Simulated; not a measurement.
InSb:
Space group F-43m (No. 216); a = 6.519 Å, b = 6.519 Å, c = 6.519 Å, α = 90.00°, β = 90.00°, γ = 90.00°

```json
[
 {"atom": "In", "site": "4a", "symmetry": "-43m", "x": "0.0000", "y": "0.0000", "z": "0.0000"},
 {"atom": "Sb", "site": "4c", "symmetry": "-43m", "x": "0.2500", "y": "0.2500", "z": "0.2500"}
]
```
(The calculation used a cell of 2 atoms; values per cell refer to that cell.)

Relaxed with PBEsol.

### Question
Decompose the optical modes at the zone centre into irreducible representations, and say which are infrared and Raman allowed.

### Answer
Point group -43m: Γ_opt = T2. Infrared: T2. Raman: T2.

### Question
Assign frequencies (DFPT, plane-wave PAW PBEsol).

### Answer
T2 173 cm⁻¹.

Symmetry was held in the PBEsol relaxation. The measured gap is 0.26 eV (E0, Γ; static lattice; as given in arXiv:2302.06325), which this level misses. As this level gives no gap, phonon frequencies hold no LO–TO term and depend on the k-mesh and smearing (Fermi–Dirac, 0.1 eV here). Scalar-relativistic: spin–orbit coupling is off unless named, which matters more the heavier the elements.

Potentials: the earlier of the program's two PAW sets. The files were generated under PBE; for other functionals the program regenerates the frozen cores, and for LDA and PBEsol the local potential too.
